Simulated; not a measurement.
AgF:
```xyz
2
Lattice="0.0000 2.5115 2.5115 2.5115 0.0000 2.5115 2.5115 2.5115 0.0000" Properties=species:S:1:pos:R:3 pbc="T T T"
Ag     0.0000     0.0000     0.0000
F      2.5115     2.5115     2.5115
```

Relaxed with PBE. Special points in fractions of this cell's reciprocal vectors: Γ (0.000, 0.000, 0.000); X (0.500, 0.000, 0.500); U (0.625, 0.250, 0.625); K (0.375, 0.375, 0.750); L (0.500, 0.500, 0.500); W (0.500, 0.250, 0.750).

List the band energies nearest the Fermi level at these points for PBE in a plane-wave PAW code.

In eV from the Fermi level; about four levels below and three above (degenerate sets whole), none deeper than 8.9 eV; … stands for higher levels left out; points with the same levels are listed once.

```csv
k,below,above
Γ,-1.74 -1.74 -1.74 -1.42 -1.42 -0.37,…
X,-1.44 -1.15 -1.03 -1.03,5.24 …
U,-1.13 -1.13 -1.09 -0.52,5.88 …
L,-1.24 -1.24 -1.14 -0.03 -0.03,4.95 …
W,-1.42 -1.42 -1.35 -1.03 -0.41,6.09 …
```

Space group Fm-3m (rock salt). The workflow started from an entry of the Crystallography Open Database (COD). Its standing as an ambient phase is unchecked. The PBE relaxation kept the symmetry of its start; its stability against distortions is not shown here. The run is not spin-polarised. The measured gap is 2.80 eV (0 K or low temperature; 5 K; as given in arXiv:1206.3780), which this level misses. Spin–orbit coupling is left out wherever it is not named.

Potentials: the later of the program's two PAW sets.
